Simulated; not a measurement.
Property card for PtS

PtS:
```
CELL_PARAMETERS angstrom
      3.53176     0.00000     0.00000
      0.00000     3.53176     0.00000
      0.00000     0.00000     6.11148
ATOMIC_POSITIONS crystal
  Pt 0.50000 0.00000 0.50000
  Pt 0.00000 0.50000 0.00000
  S  0.00000 0.00000 0.75000
  S  0.00000 0.00000 0.25000
```

Space group P4_2/mmc (No. 131); conventional cell a = b = 3.532 Å, c = 6.111 Å, α = β = γ = 90.00°.

Method: the unnamed program at the PBE level (PAW). The cell and atoms are relaxed at this level. Other levels are named where they apply.

Cell and energy:

- Volume per atom = 19.06 Å³
- Density = 9.90 g/cm³
- Formation energy from the elements (no fitted shifts) = -0.44 eV/atom

Electronic structure:

* **Band gap**: 0.41 eV (direct)
* **Valence-band maximum**: at M
* **Conduction-band minimum**: at M

Measured values beside these (the calculation is for a static lattice, so differences also hold thermal and zero-point effects unless the basis says static lattice):

| quantity | measured | PBE | basis and source |
|---|---|---|---|
| gap (eV) | 0.80 | 0.41 (no spin–orbit coupling) | room temperature; as given in M. J. van Setten, M. Giantomassi, X. Gonze et al., Physical review. B. (2017), arXiv:1709.07349 |

The first step of the workflow began from a Materials Project structure, measured or hypothetical; the Crystallography Open Database files this formula in space group No. 131, but the cells were not matched. Its standing as an ambient phase is unchecked. The PBE relaxation kept the symmetry of its start; whether a distortion lowers the energy is not shown. No spin polarisation was allowed. The references are the lowest solids computed at this level, not always the standard phases. Spin–orbit coupling is left out wherever it is not named.

Potentials: the earlier of the program's two PAW sets.
